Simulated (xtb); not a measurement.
xtb input (GFN1-xTB):

```bash
xtb mol.xyz --gfn 1 --sp --chrg 0 --uhf 1
```
mol.xyz:
```
8

C      1.52399082     0.64641529    -0.00531841
C      0.00641875     0.75859448     0.00504775
S     -0.88739644    -0.80741437     0.00020570
H     -0.35075465     1.31075033     0.88086873
H     -0.36177463     1.32241875    -0.85869246
H      1.98165574     1.63922735    -0.00155821
H      1.87896306     0.10217541     0.87023868
H      1.86779611     0.11399946    -0.89252405
```

Output:

```
-----------------------------------------------------------
     |                   =====================                   |
     |                           x T B                           |
     |                   =====================                   |
     |                         S. Grimme                         |
     |          Mulliken Center for Theoretical Chemistry        |
     |                    University of Bonn                     |
      -----------------------------------------------------------

   xtb is free software: you can redistribute it and/or modify it under
   the terms of the GNU Lesser General Public License as published by
   the Free Software Foundation, either version 3 of the License, or
   (at your option) any later version.

   xtb is distributed in the hope that it will be useful,
   but WITHOUT ANY WARRANTY; without even the implied warranty of
   MERCHANTABILITY or FITNESS FOR A PARTICULAR PURPOSE.  See the
   GNU Lesser General Public License for more details.

   Cite this work as:
   * C. Bannwarth, E. Caldeweyher, S. Ehlert, A. Hansen, P. Pracht,
     J. Seibert, S. Spicher, S. Grimme, WIREs Comput. Mol. Sci., 2020, 11,
     e01493. DOI: 10.1002/wcms.1493

   for GFN2-xTB:
   * C. Bannwarth, S. Ehlert and S. Grimme., J. Chem. Theory Comput., 2019,
     15, 1652-1671. DOI: 10.1021/acs.jctc.8b01176
   for GFN1-xTB:
   * S. Grimme, C. Bannwarth, P. Shushkov, J. Chem. Theory Comput., 2017,
     13, 1989-2009. DOI: 10.1021/acs.jctc.7b00118
   for GFN0-xTB:
   * P. Pracht, E. Caldeweyher, S. Ehlert, S. Grimme, ChemRxiv, 2019, preprint.
     DOI: 10.26434/chemrxiv.8326202.v1
   for GFN-FF:
   * S. Spicher and S. Grimme, Angew. Chem. Int. Ed., 2020, 59, 15665-15673.
     DOI: 10.1002/anie.202004239

   for ALPB and GBSA implicit solvation:
   * S. Ehlert, M. Stahn, S. Spicher, S. Grimme, J. Chem. Theory Comput.,
     2021, 17, 4250-4261. DOI: 10.1021/acs.jctc.1c00471

   for ddCOSMO and CPCM-X implicit solvation:
   * M. Stahn, S. Ehlert, S. Grimme, J. Phys. Chem. A,
     2023, XX, XXXX-XXXX. DOI: 10.1021/acs.jpca.3c04382

   for DFT-D4:
   * E. Caldeweyher, C. Bannwarth and S. Grimme, J. Chem. Phys., 2017,
     147, 034112. DOI: 10.1063/1.4993215
   * E. Caldeweyher, S. Ehlert, A. Hansen, H. Neugebauer, S. Spicher,
     C. Bannwarth and S. Grimme, J. Chem. Phys., 2019, 150, 154122.
     DOI: 10.1063/1.5090222
   * E. Caldeweyher, J.-M. Mewes, S. Ehlert and S. Grimme, Phys. Chem. Chem. Phys.
     2020, 22, 8499-8512. DOI: 10.1039/D0CP00502A

   for sTDA-xTB:
   * S. Grimme and C. Bannwarth, J. Chem. Phys., 2016, 145, 054103.
     DOI: 10.1063/1.4959605

   in the mass-spec context:
   * V. Asgeirsson, C. Bauer and S. Grimme, Chem. Sci., 2017, 8, 4879.
[...]
       ...                                ...                  ...
        27                          0.4481288              12.1942
      -------------------------------------------------------------
                  HL-Gap            0.2223653 Eh            6.0509 eV
             Fermi-level           -0.3409369 Eh           -9.2774 eV

 SCC (total)                   0 d,  0 h,  0 min,  0.005 sec
 SCC setup                      ...        0 min,  0.000 sec (  2.618%)
 Dispersion                     ...        0 min,  0.000 sec (  1.475%)
 classical contributions        ...        0 min,  0.000 sec (  0.853%)
 integral evaluation            ...        0 min,  0.001 sec ( 22.960%)
 iterations                     ...        0 min,  0.002 sec ( 35.836%)
 molecular gradient             ...        0 min,  0.002 sec ( 31.470%)
 printout                       ...        0 min,  0.000 sec (  4.566%)

         :::::::::::::::::::::::::::::::::::::::::::::::::::::
         ::                     SUMMARY                     ::
         :::::::::::::::::::::::::::::::::::::::::::::::::::::
         :: total energy             -10.548954736511 Eh    ::
         :: gradient norm              0.012857575209 Eh/a0 ::
         :: HOMO-LUMO gap              6.050867780729 eV    ::
         ::.................................................::
         :: SCC energy               -10.649110737609 Eh    ::
         :: -> electrostatic           0.003659840106 Eh    ::
         :: repulsion energy           0.102215789634 Eh    ::
         :: dispersion energy         -0.002059788536 Eh    ::
         :: halogen bond corr.         0.000000000000 Eh    ::
         :: add. restraining           0.000000000000 Eh    ::
         :: total charge               0.000000000000 e     ::
         :::::::::::::::::::::::::::::::::::::::::::::::::::::

           -------------------------------------------------
          |                Property Printout                |
           -------------------------------------------------

    * Orbital Energies and Occupations

         #    Occupation            Energy/Eh            Energy/eV
      -------------------------------------------------------------
         1        2.0000           -0.8462903             -23.0287
         2        2.0000           -0.6553408             -17.8327
         3        2.0000           -0.6175772             -16.8051
         4        2.0000           -0.5586313             -15.2011
         5        2.0000           -0.5437051             -14.7950
         6        2.0000           -0.5167037             -14.0602
         7        2.0000           -0.4967932             -13.5184
         8        2.0000           -0.4779738             -13.0063
         9        1.8346           -0.3988349             -10.8528
        10        1.1654           -0.3957594             -10.7692 (HOMO)
        11                         -0.1733941              -4.7183 (LUMO)
        12                         -0.1316741              -3.5830
        13                         -0.1030728              -2.8048
        14                         -0.0834745              -2.2715
        15                         -0.0656807              -1.7873
        16                         -0.0548071              -1.4914
        17                         -0.0257400              -0.7004
Note: The following floating-point exceptions are signalling: IEEE_DENORMAL
normal termination of xtb
        18                         -0.0228362              -0.6214
        19                         -0.0195578              -0.5322
        20                         -0.0129092              -0.3513
        21                          0.1339418               3.6447
       ...                                ...                  ...
        27                          0.4481288              12.1942
      -------------------------------------------------------------
                  HL-Gap            0.2223653 Eh            6.0509 eV
             Fermi-level           -0.3409369 Eh           -9.2774 eV

  Mulliken/CM5 charges         n(s)   n(p)   n(d)
     1C    -0.08761 -0.23603   1.010  3.078  0.000
     2C     0.02775 -0.06511   1.033  2.939  0.000
     3S    -0.12331 -0.14845   1.961  4.166 -0.004
     4H     0.04143  0.09712   0.959  0.000  0.000
     5H     0.04143  0.09712   0.959  0.000  0.000
     6H     0.03151  0.08243   0.968  0.000  0.000
     7H     0.03439  0.08645   0.966  0.000  0.000
     8H     0.03439  0.08645   0.966  0.000  0.000

Wiberg/Mayer (AO) data.
largest (>0.10) Wiberg bond orders for each atom

 ---------------------------------------------------------------------------
     #   Z sym  total        # sym  WBO       # sym  WBO       # sym  WBO
 ---------------------------------------------------------------------------
     1   6 C    3.986 --     2 C    1.017     8 H    0.986     7 H    0.986
                             6 H    0.983
     2   6 C    3.976 --     3 S    1.050     1 C    1.017     4 H    0.954
                             5 H    0.954
     3  16 S    1.158 --     2 C    1.050
     4   1 H    1.002 --     2 C    0.954
     5   1 H    1.002 --     2 C    0.954
     6   1 H    1.005 --     1 C    0.983
     7   1 H    1.009 --     1 C    0.986
     8   1 H    1.009 --     1 C    0.986
 ---------------------------------------------------------------------------

Topologies differ in total number of bonds
Writing topology from bond orders to xtbtopo.mol

 dipole moment from electron density (au)
     X       Y       Z
   0.3115   0.6050   0.0021  total (Debye):    1.730

           -------------------------------------------------
          | TOTAL ENERGY              -10.548954736511 Eh   |
          | GRADIENT NORM               0.012857575209 Eh/α |
          | HOMO-LUMO GAP               6.050867780729 eV   |
           -------------------------------------------------

------------------------------------------------------------------------
------------------------------------------------------------------------
 total:
 SCF:
```
